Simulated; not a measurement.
AlCo (CsCl type, Pm-3m), r²SCAN (plane waves, PAW), all energies at zero smearing, with the estimated change up to a 700 eV cutoff added, with one set of potentials and settings (totals compare only within such a set). Cell of 2 atoms (1 Al, 1 Co): -5673.023 eV.

| element | reference phase | E (eV/atom) |
|---|---|---|
| Al | Fm-3m, 1 atoms in the cell | -540.4083 |
| Co | Fm-3m, 1 atoms in the cell, spin-polarised | -5131.5584 |

Formation energy per atom, worked out: (-5673.023 − 1×(-540.4083) − 1×(-5131.5584))/2 = -0.528 eV/atom (-51 kJ per mol of atoms), at 0 K, without zero-point energy or fitted corrections.

Measured, for comparison: ΔH_f (eV/atom) -0.54 [room temperature; 298 K; as given in Amanda Wang, Ryan Kingsbury, Matthew McDermott et al., Scientific Reports (2021), doi:10.1038/s41598-021-94550-5] against -0.53. The calculation is for a static lattice.

The cell was relaxed with r²SCAN under the symmetry of its start. Magnetic state: ferromagnetic, the only order run, not a proven ground state. The cell computed holds one magnetic atom, so no antiferromagnetic order was within reach. Other orbital occupations within this spin state were not tried. The references are the lowest solids computed at this level, not always the standard phases.

Potentials: the later of the program's two PAW sets.
